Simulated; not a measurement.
**The chlorine atom (doublet): density functionals in cc-pVQZ**

Aim: run the chlorine atom (doublet) with a set of functionals in one basis and compare levels, spin and time.

Program: an electronic-structure code, Gaussian basis. Level of theory: cc-pVQZ, all electrons in the functionals, frozen cores in the correlation of double hybrids and RPA. These are calculated values, not measurements.

To be run: SPW92, PBE, BLYP, revPBE, r2SCAN, B97M-V, PBE0, B3LYP, r2SCANh, r2SCAN0, BHLYP, CAM-B3LYP, wB97X-V, wB97M-V, HSE06, B2PLYP, PBE-QIDH, RPA-PBE.

## 1. The atom

A free atom, in its lowest state of this spin that the program finds.

1 atom, charge 0, spin multiplicity 2.

No dispersion term is added; B97M-V, wB97X-V, wB97M-V hold VV10 nonlocal correlation. B3LYP takes the VWN-RPA correlation. HSE06 is the plane-wave form.

## 2. SPW92 (unrestricted)

File in.yaml:

```yaml
crystal:
  periodic: [false, false, false]
  atoms:
    - {symbol: Cl, position_ang: [0.000000, 0.000000, 0.000000]}
basis:
  gaussian: {orbitals: cc-pVQZ}
magnetization: {spin_polarized: true, initial_magnetization: 1}
hamiltonian: {xc: {name: SPW92}}
```

Run with:

```
dft run in.yaml --threads 1 --pin off --events-out ev --progress --plain --max-ram 2393MiB
```

What it wrote:

```text
Functional definition: SPW92
  name "SPW92"
  cite "Dirac, Proc. Camb. Phil. Soc. 26, 376 (1930) doi:10.1017/S0305004100016108"
  cite "Slater, Phys. Rev. 81, 385 (1951) doi:10.1103/PhysRev.81.385"
  cite "Perdew & Wang, Phys. Rev. B 45, 13244 (1992) doi:10.1103/PhysRevB.45.13244"
  exchange = slater_x
  correlation = pw_c
285 factors; their error is unknown
mean field evaluation 1: about -12480.5537 eV, gradient 5.1e0 eV
mean field evaluation 2: about -12480.3747 eV, gradient 8.0e0 eV
mean field evaluation 4: about -12480.5654 eV, gradient 4.7e0 eV
mean field evaluation 8: about -12480.5727 eV, gradient 4.5e0 eV
mean field evaluation 16: about -12480.6657 eV, gradient 1.9e-4 eV
mean field -12480.66566451 eV, -458.6560034718 hartree, gradient 3.9e-5 eV, S^2 0.751556; 2 other end points of the search recorded, 0 dependent functions left out
reference -12480.66568505 eV, -458.6560042266 hartree; 9, 8 occupied and 50, 51 virtual orbitals, 285 factors
Total energy: -12480.66568505 eV, -458.6560042266 hartree
```

Wall time 0.42 s (1 thread of Arm Neoverse V1, shared host).

From the report: ⟨S²⟩ of the determinant 0.752 (pure doublet: 0.75).

## 3. PBE (unrestricted)

Edit in.yaml of step 2 so:

```diff
@@ -7,2 +7,3 @@
 magnetization: {spin_polarized: true, initial_magnetization: 1}
-hamiltonian: {xc: {name: SPW92}}
+hamiltonian: {xc: {name: PBE}}
+output: {orbitals: {seedname: orbitals}}
```

The command is unchanged.

What it wrote:

```text
Functional definition: PBE
  name "PBE"
  cite "Perdew, Burke & Ernzerhof, Phys. Rev. Lett. 77, 3865 (1996) doi:10.1103/PhysRevLett.77.3865"
  parent pbe
  parameter kappa = 0.804
  parameter beta = 0.06672455060314922
  exchange = pbe_x(kappa = kappa, mu = beta*pi^2/3)
  correlation = pbe_c(beta = beta)
285 factors; their error is unknown
mean field evaluation 1: about -12516.2737 eV, gradient 5.2e0 eV
mean field evaluation 2: about -12516.3780 eV, gradient 2.6e0 eV
mean field evaluation 4: about -12516.4088 eV, gradient 7.3e-2 eV
mean field evaluation 8: about -12516.4049 eV, gradient 9.2e-4 eV
mean field evaluation 16: about -12516.4049 eV, gradient 1.2e-5 eV
mean field -12516.40489282 eV, -459.9693958873 hartree, gradient 4.3e-5 eV, S^2 0.753136; 2 other end points of the search recorded, 0 dependent functions left out
reference -12516.40491501 eV, -459.9693967028 hartree; 9, 8 occupied and 50, 51 virtual orbitals, 285 factors
Total energy: -12516.40491501 eV, -459.9693967028 hartree
```

It took 0.69 s on 1 thread of Arm Neoverse V1, shared host.

From the report: ⟨S²⟩ of the determinant 0.753 (pure doublet: 0.75).

## 4. BLYP (unrestricted)

Edit in.yaml of step 3 so:

```diff
@@ -7,3 +7,2 @@
 magnetization: {spin_polarized: true, initial_magnetization: 1}
-hamiltonian: {xc: {name: PBE}}
-output: {orbitals: {seedname: orbitals}}
+hamiltonian: {xc: {name: BLYP}}
```

Same command.

What it wrote:

```text
Functional definition: BLYP
  name "BLYP"
  cite "Becke, Phys. Rev. A 38, 3098 (1988) doi:10.1103/PhysRevA.38.3098"
  cite "Lee, Yang & Parr, Phys. Rev. B 37, 785 (1988) doi:10.1103/PhysRevB.37.785"
  parameter beta = 0.0042
  parameter a = 0.04918
  parameter b = 0.132
  parameter c = 0.2533
  parameter d = 0.349
  exchange = b88_x(beta = beta)
  correlation = lyp_c(a = a, b = b, c = c, d = d)
285 factors; their error is unknown
mean field evaluation 1: about -12521.5052 eV, gradient 5.1e0 eV
mean field evaluation 2: about -12521.5947 eV, gradient 3.0e0 eV
mean field evaluation 4: about -12521.6347 eV, gradient 7.0e-2 eV
mean field evaluation 8: about -12521.6307 eV, gradient 6.6e-4 eV
mean field evaluation 16: about -12521.6307 eV, gradient 1.8e-5 eV
mean field -12521.63067172 eV, -460.1614397197 hartree, gradient 4.2e-5 eV, S^2 0.752605; 2 other end points of the search recorded, 0 dependent functions left out
reference -12521.63088081 eV, -460.1614474034 hartree; 9, 8 occupied and 50, 51 virtual orbitals, 285 factors
Total energy: -12521.63088081 eV, -460.1614474034 hartree
```

It took 0.72 s on 1 thread of Arm Neoverse V1, shared host.

From the report: ⟨S²⟩ of the determinant 0.753 (pure doublet: 0.75).

## 5. revPBE (unrestricted)

Edit in.yaml of step 4 so:

```diff
@@ -7,2 +7,2 @@
 magnetization: {spin_polarized: true, initial_magnetization: 1}
-hamiltonian: {xc: {name: BLYP}}
+hamiltonian: {xc: {name: revPBE}}
```

Launched as before.

What it wrote:

```text
Functional definition: revPBE
  name "revPBE"
  cite "Zhang & Yang, Phys. Rev. Lett. 80, 890 (1998) doi:10.1103/PhysRevLett.80.890"
  cite "Perdew, Burke & Ernzerhof, Phys. Rev. Lett. 77, 3865 (1996) doi:10.1103/PhysRevLett.77.3865"
  parameter kappa = 1.245
  parameter beta = 0.06672455060314922
  exchange = pbe_x(kappa = kappa, mu = beta*pi^2/3)
  correlation = pbe_c(beta = beta)
285 factors; their error is unknown
mean field evaluation 1: about -12519.2026 eV, gradient 5.1e0 eV
mean field evaluation 2: about -12519.3098 eV, gradient 2.5e0 eV
mean field evaluation 4: about -12519.3383 eV, gradient 7.5e-2 eV
mean field evaluation 8: about -12519.3344 eV, gradient 9.7e-4 eV
mean field evaluation 16: about -12519.3344 eV, gradient 1.5e-5 eV
mean field -12519.33437005 eV, -460.0770521898 hartree, gradient 5.4e-5 eV, S^2 0.753484; 2 other end points of the search recorded, 0 dependent functions left out
reference -12519.33439757 eV, -460.0770532009 hartree; 9, 8 occupied and 50, 51 virtual orbitals, 285 factors
Total energy: -12519.33439757 eV, -460.0770532009 hartree
```

Wall time 0.69 s (1 thread of Arm Neoverse V1, shared host).

From the report: ⟨S²⟩ of the determinant 0.753 (pure doublet: 0.75).

## 6. r2SCAN (unrestricted)

Edit in.yaml of step 5 so:

```diff
@@ -7,2 +7,2 @@
 magnetization: {spin_polarized: true, initial_magnetization: 1}
-hamiltonian: {xc: {name: revPBE}}
+hamiltonian: {xc: {name: r2SCAN}}
```

The command is unchanged.

What it wrote:

```text
Functional definition: r2SCAN
  name "r2SCAN"
  cite "Furness, Kaplan, Ning, Perdew & Sun, J. Phys. Chem. Lett. 11, 8208 (2020) doi:10.1021/acs.jpclett.0c02405"
  cite "Furness, Kaplan, Ning, Perdew & Sun, J. Phys. Chem. Lett. 11, 9248 (2020) doi:10.1021/acs.jpclett.0c03077"
  parent r2scan
  parameter k0 = 0.174
  parameter k1 = 0.065
  parameter a1 = 4.9479
  exchange = r2scan_x(k0 = k0, k1 = k1, a1 = a1)
  correlation = r2scan_c
285 factors; their error is unknown
mean field evaluation 1: about -12520.5761 eV, gradient 5.2e0 eV
mean field evaluation 2: about -12520.7110 eV, gradient 1.9e0 eV
mean field evaluation 4: about -12520.7262 eV, gradient 8.2e-2 eV
mean field evaluation 8: about -12520.7233 eV, gradient 1.8e-3 eV
mean field evaluation 16: about -12520.7232 eV, gradient 1.3e-1 eV
mean field -12520.72327912 eV, -460.1280936566 hartree, gradient 3.4e-5 eV, S^2 0.756068; 1 other end points of the search recorded, 0 dependent functions left out
reference -12520.72328597 eV, -460.1280939084 hartree; 9, 8 occupied and 50, 51 virtual orbitals, 285 factors
Total energy: -12520.72328597 eV, -460.1280939084 hartree
```

Wall time 1.7 s (1 thread of Arm Neoverse V1, shared host).

From the report: ⟨S²⟩ of the determinant 0.756 (pure doublet: 0.75).

## 7. B97M-V (unrestricted)

Edit in.yaml of step 6 so:

```diff
@@ -7,2 +7,2 @@
 magnetization: {spin_polarized: true, initial_magnetization: 1}
-hamiltonian: {xc: {name: r2SCAN}}
+hamiltonian: {xc: {name: B97M-V}}
```

Same command.

What it wrote, shortened:

```text
Functional definition: B97M-V
  name "B97M-V"
  cite "Mardirossian & Head-Gordon, J. Chem. Phys. 142, 074111 (2015) doi:10.1063/1.4907719"
  cite "Becke, J. Chem. Phys. 107, 8554 (1997) doi:10.1063/1.475007"
  cite "Vydrov & Van Voorhis, J. Chem. Phys. 133, 244103 (2010) doi:10.1063/1.3521275"
  # Of w^i u^j: cxij and so on, Table III.
[...]
  gx(w, u) = cx00 + cx01*u + cx02*u^2 + (cx10 + cx11*u)*w
  gss(w, u) = css00 + css02*u^2 + css10*w + (css32*w^3 + css42*w^4)*u^2
  gos(w, u) = cos00 + cos01*u + cos03*u^3 + cos10*w + cos32*w^3*u^2
[...]
      + integral(e_c_pw_mod_opposite_spin*gos(b97_w_opposite, b97_u_opposite)) + vv10(b, c)
285 factors; their error is unknown
[...]
mean field -12518.27263249 eV, -460.0380340542 hartree, gradient 6.1e-6 eV, S^2 0.754406; 2 other end points of the search recorded, 0 dependent functions left out
reference -12518.27266328 eV, -460.0380351856 hartree; 9, 8 occupied and 50, 51 virtual orbitals, 285 factors
Total energy: -12518.27266328 eV, -460.0380351856 hartree
```

Run time: 2.2 s. Hardware: 1 thread of Arm Neoverse V1, shared host.

From the report: ⟨S²⟩ of the determinant 0.754 (pure doublet: 0.75).

## 8. PBE0 (unrestricted)

Edit in.yaml of step 7 so:

```diff
@@ -7,2 +7,3 @@
 magnetization: {spin_polarized: true, initial_magnetization: 1}
-hamiltonian: {xc: {name: B97M-V}}
+hamiltonian: {xc: {name: PBE0}}
+output: {orbitals: {seedname: orbitals}}
```

Same command.

What it wrote:

```text
Functional definition: PBE0
  name "PBE0"
  cite "Adamo & Barone, J. Chem. Phys. 110, 6158 (1999) doi:10.1063/1.478522"
  cite "Perdew, Burke & Ernzerhof, Phys. Rev. Lett. 77, 3865 (1996) doi:10.1103/PhysRevLett.77.3865"
  parent pbe
  parameter a = 0.25
  parameter kappa = 0.804
  parameter beta = 0.06672455060314922
  exchange = (1 - a)*pbe_x(kappa = kappa, mu = beta*pi^2/3) + a*exact_x
  correlation = pbe_c(beta = beta)
337 factors; their error is unknown
mean field evaluation 1: about -12517.3401 eV, gradient 4.7e0 eV
mean field evaluation 2: about -12517.4503 eV, gradient 1.2e0 eV
mean field evaluation 4: about -12517.4579 eV, gradient 9.1e-2 eV
mean field evaluation 8: about -12517.4786 eV, gradient 1.5e-3 eV
mean field -12517.47858015 eV, -460.0088531687 hartree, gradient 1.9e-5 eV, S^2 0.754265; 0 other end points of the search recorded, 0 dependent functions left out
reference -12517.47859660 eV, -460.0088537735 hartree; 9, 8 occupied and 50, 51 virtual orbitals, 337 factors
Total energy: -12517.47859660 eV, -460.0088537735 hartree
```

Run time: 0.48 s. Hardware: 1 thread of Arm Neoverse V1, shared host.

From the report: ⟨S²⟩ of the determinant 0.754 (pure doublet: 0.75).

## 9. B3LYP (unrestricted)

Edit in.yaml of step 8 so:

```diff
@@ -7,3 +7,2 @@
 magnetization: {spin_polarized: true, initial_magnetization: 1}
-hamiltonian: {xc: {name: PBE0}}
-output: {orbitals: {seedname: orbitals}}
+hamiltonian: {xc: {name: B3LYP}}
```

The command is unchanged.

What it wrote:

```text
Functional definition: B3LYP
  name "B3LYP"
  cite "Stephens, Devlin, Chabalowski & Frisch, J. Phys. Chem. 98, 11623 (1994) doi:10.1021/j100096a001"
  cite "Becke, Phys. Rev. A 38, 3098 (1988) doi:10.1103/PhysRevA.38.3098"
  cite "Lee, Yang & Parr, Phys. Rev. B 37, 785 (1988) doi:10.1103/PhysRevB.37.785"
  cite "Vosko, Wilk & Nusair, Can. J. Phys. 58, 1200 (1980) doi:10.1139/p80-159"
  parameter a0 = 0.2
  parameter ax = 0.72
  parameter ac = 0.81
  exchange = (1 - a0 - ax)*slater_x + ax*b88_x + a0*exact_x
  correlation = (1 - ac)*vwn_rpa_c + ac*lyp_c
309 factors; their error is unknown
mean field evaluation 1: about -12521.9720 eV, gradient 4.6e0 eV
mean field evaluation 2: about -12522.0685 eV, gradient 1.6e0 eV
mean field evaluation 4: about -12522.0796 eV, gradient 6.8e-2 eV
mean field evaluation 8: about -12522.0953 eV, gradient 1.6e-3 eV
mean field -12522.09529588 eV, -460.1785143426 hartree, gradient 7.8e-6 eV, S^2 0.753261; 0 other end points of the search recorded, 0 dependent functions left out
reference -12522.09545041 eV, -460.1785200213 hartree; 9, 8 occupied and 50, 51 virtual orbitals, 309 factors
Total energy: -12522.09545041 eV, -460.1785200213 hartree
```

Run time: 0.45 s. Hardware: 1 thread of Arm Neoverse V1, shared host.

From the report: ⟨S²⟩ of the determinant 0.753 (pure doublet: 0.75).

## 10. r2SCANh (unrestricted)

Edit in.yaml of step 9 so:

```diff
@@ -7,2 +7,2 @@
 magnetization: {spin_polarized: true, initial_magnetization: 1}
-hamiltonian: {xc: {name: B3LYP}}
+hamiltonian: {xc: {name: r2SCANh}}
```

The command is unchanged.

What it wrote, shortened:

```text
Functional definition: r2SCANh
  name "r2SCANh"
  cite "Bursch, Neugebauer, Ehlert & Grimme, J. Chem. Phys. 156, 134105 (2022) doi:10.1063/5.0086040"
  cite "Furness, Kaplan, Ning, Perdew & Sun, J. Phys. Chem. Lett. 11, 8208 (2020) doi:10.1021/acs.jpclett.0c02405"
  cite "Furness, Kaplan, Ning, Perdew & Sun, J. Phys. Chem. Lett. 11, 9248 (2020) doi:10.1021/acs.jpclett.0c03077"
  parent r2scan
[...]
285 factors; their error is unknown
[...]
mean field -12520.72002638 eV, -460.1279741204 hartree, gradient 4.3e-5 eV, S^2 0.756254; 0 other end points of the search recorded, 0 dependent functions left out
reference -12520.72003266 eV, -460.1279743515 hartree; 9, 8 occupied and 50, 51 virtual orbitals, 285 factors
Total energy: -12520.72003266 eV, -460.1279743515 hartree
```

Wall time 1.2 s (1 thread of Arm Neoverse V1, shared host).

From the report: ⟨S²⟩ of the determinant 0.756 (pure doublet: 0.75).

(Part 1 of 2 ends here.)
